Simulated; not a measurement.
fcc Pb was calculated with PBE (plane waves, PAW).

Numerical settings: plane-wave cutoff 520 eV, 22×22×22 k mesh, Fermi–Dirac smearing of a width set by the program, scalar-relativistic PAW data made under PBE.

Computed at the level's own relaxed cell.

```
Pb
1.0
    0.00000     2.52017     2.52017
    2.52017     0.00000     2.52017
    2.52017     2.52017     0.00000
Pb
1
Direct
  0.00000   0.00000   0.00000
```

Q: Give the elastic tensor (Voigt notation, GPa, ions relaxed, in the Cartesian axes of the cell as printed).

A: 
```
   47.1    35.7    35.7     0.0     0.0     0.0
   35.7    47.1    35.7     0.0     0.0     0.0
   35.7    35.7    47.1     0.0     0.0     0.0
    0.0     0.0     0.0    16.6     0.0     0.0
    0.0     0.0     0.0     0.0    16.6     0.0
    0.0     0.0     0.0     0.0     0.0    16.6
```

Measured, for comparison: elastic constant C11 50 GPa, elastic constant C12 42 GPa, elastic constant C44 15 GPa (temperature not stated, no zero-point or thermal correction; as tabulated in Brink et al. (2023), arXiv:2211.14170). Computed (rounded) less measured: elastic constant C11 -6 %, elastic constant C12 -15 %, elastic constant C44 +11 %.

Spin–orbit coupling is not included; it can shift volumes and moduli of such heavy elements.

Computed values are for the static lattice.
